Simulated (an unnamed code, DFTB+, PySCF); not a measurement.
# Band gap of cubic BN: levels of theory against measurement

Reference value: 6.2 eV (measured, 300 K, not corrected to a static lattice; as tabulated in arXiv:1206.3780).

```tsv
level (code)	value (eV)	cell (Å³/atom)	difference (eV)
DFTB cp2k-nonscc (DFTB+)	9.52 (direct)	5.91	+3.32
LDA (unnamed code)	4.36 (indirect)	5.91	-1.84
PBE (unnamed code)	4.47 (indirect)	5.91	-1.73
PBEsol (unnamed code)	4.29 (indirect)	5.91	-1.91
PBE-D3(BJ) (unnamed code)	4.48 (indirect)	5.86	-1.72
r²SCAN-D4 (unnamed code)	5.01 (indirect)	5.85	-1.19
B3LYP (VWN-RPA form) (unnamed code)	6.54 (indirect)	5.91	+0.34
r²SCAN0 (unnamed code)	6.88 (indirect)	5.91	+0.68
r²SCANh (unnamed code)	5.74 (indirect)	5.91	-0.46
Hartree–Fock (unnamed code)	13.72 (indirect)	5.91	+7.52
G0W0@Hartree–Fock (PySCF)	8.20 ± 0.1	5.91	+2.00
QSGW@PBE (PySCF)	7.00 ± 0.2	5.91	+0.80
```

Leaving aside DFTB cp2k-nonscc (doubt noted below): Once the reference is moved by up to 0.43 eV (a margin picked here for doubts on the reference and the settings, and for temperature and zero-point motion) and values within 0.03 eV count as equal, the nearest can be B3LYP (VWN-RPA form) (+0.34 eV) or r²SCANh (-0.46 eV). Among them Hartree–Fock (+7.52 eV) misses by most.

Density-functional gaps are differences of (generalised) Kohn–Sham levels of a static lattice; semilocal ones lie below quasiparticle gaps as a rule. Measured gaps hold zero-point and thermal shifts unless a correction is named.  A ± on a computed value is a rough bar: the spread of its extrapolation, a floor set from checks against published values, or a statistical error. DFTB cp2k-nonscc: the gap is read on the k mesh or supercell of the run alone and can be too large. DFTB cp2k-nonscc: this tight-binding set is not self-consistent in the charges. Values are at the measured cell; PBE-D3(BJ) at the level's own relaxed cell; r²SCAN-D4 at the level's own relaxed cell. Cutoffs and k meshes differ between the levels. The unnamed code's density-functional and Hartree–Fock values are scalar-relativistic unless marked +SOC, with PAW data made under PBE.

Differences are worked out from the printed values.

The unnamed code is a quantum-chemistry and plane-wave program.
